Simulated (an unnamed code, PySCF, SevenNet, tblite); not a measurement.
# Zinc-blende AlP, equilibrium lattice constant a

Reference value: 5.451 Å (measured, static lattice: zero-point anharmonic expansion removed; as tabulated in Mejia-Rodriguez and Trickey (2018), arXiv:1807.09216).

Q: What do GFN2-xTB, SevenNet-0, LDA, PBE, PBEsol-D3(BJ), B3LYP (VWN-RPA form), Hartree–Fock, MP2, CCSD(T) give, and how far is each from the reference?

A: 
| level (code) | value (Å) | error (%) |
|---|---|---|
| GFN2-xTB (tblite) | 5.522 | +1.30 |
| SevenNet-0 | 5.504 | +0.97 |
| LDA (unnamed code) | 5.434 | -0.31 |
| PBE (unnamed code) | 5.508 | +1.05 |
| PBEsol-D3(BJ) (unnamed code) | 5.427 | -0.44 |
| B3LYP (VWN-RPA form) (unnamed code) | 5.517 | +1.21 |
| Hartree–Fock (unnamed code) | 5.538 | +1.60 |
| MP2 (PySCF) | 5.441 ± 0.02 | -0.18 |
| CCSD(T) (PySCF) | 5.465 ± 0.02 | +0.26 |

By the printed central values MP2 (-0.18 %) and CCSD(T) (+0.26 %) lie nearest, but their bars of ± 0.02 Å are wider than their distances from the reference, so the rows don't settle which of MP2, CCSD(T) and LDA (-0.31 %) is nearest. Among them Hartree–Fock (+1.60 %) misses by most. Within 2 %: GFN2-xTB, SevenNet-0, LDA, PBE, PBEsol-D3(BJ), B3LYP (VWN-RPA form), Hartree–Fock, MP2, CCSD(T).

A ± on a computed value is a rough bar: the spread of its extrapolation, a floor set from checks against published values, or a statistical error. GFN2-xTB: the method was fitted mainly to molecules. GFN2-xTB: the run uses a supercell at the zone centre in place of a k mesh. Cutoffs and k meshes differ between the levels. The unnamed code's density-functional and Hartree–Fock values are scalar-relativistic unless marked +SOC, with PAW data made under PBE.

Machine-learned potentials (SevenNet-0) are trained on DFT data: a solid inside that data is no test of them.

Differences are worked out from the printed values.

The unnamed code is an electronic-structure program.
